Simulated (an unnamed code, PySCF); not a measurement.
## Ladder of methods for the bulk modulus of grey tin (α-Sn)

Reference value: 42.8 GPa (measured, 0 K value with the zero-point phonon effect removed; as tabulated in Mejia-Rodriguez and Trickey (2018), arXiv:1807.09216).

**Question.** What do LDA, PBE, PBEsol, PBE-D3(BJ), PBEsol-D3(BJ), r²SCAN+SOC, LC-ωPBE, PBE0, Hartree–Fock, MP2, CCSD, CCSD(T) give, and how far is each from the reference?

**Answer.** 
```csv
level (code),value (GPa),cell (Å³/atom),error (%)
LDA (unnamed code),44.3,33.89,+3.5
PBE (unnamed code),35.1,36.85,-18.0
PBEsol (unnamed code),41.0,34.94,-4.2
PBE-D3(BJ) (unnamed code),38.7,35.47,-9.6
PBEsol-D3(BJ) (unnamed code),45.4,33.83,+6.1
r²SCAN+SOC (unnamed code),42.4,35.36,-0.9
LC-ωPBE (unnamed code),63.1,32.65,+47
PBE0 (unnamed code),43.8,35.04,+2.3
Hartree–Fock (unnamed code),51.4,36.02,+20
MP2 (PySCF),47.4 ± 1,33.45,+10.7
CCSD (PySCF),47.1 ± 2,33.50,+10.0
CCSD(T) (PySCF),44.9 ± 1,33.85,+4.9
```

Once the reference is moved by up to 5.0 % (a margin picked here for doubts on the reference and the settings) and values within 1.7 % count as equal, the nearest can be r²SCAN+SOC (-0.9 %), PBE0 (+2.3 %), LDA (+3.5 %), PBEsol (-4.2 %), CCSD(T) (+4.9 %) or PBEsol-D3(BJ) (+6.1 %). Of all the levels in the table, LC-ωPBE (+47 %) misses by most.

A ± on a computed value is a rough bar: the spread of its extrapolation, a floor set from checks against published values, or a statistical error. Each level is taken at its own relaxed cell. Cutoffs and k meshes differ between the levels. The unnamed code's density-functional and Hartree–Fock values are scalar-relativistic unless marked +SOC, with PAW data made under PBE.

Differences are worked out from the printed values.

The unnamed code is an electronic-structure program.
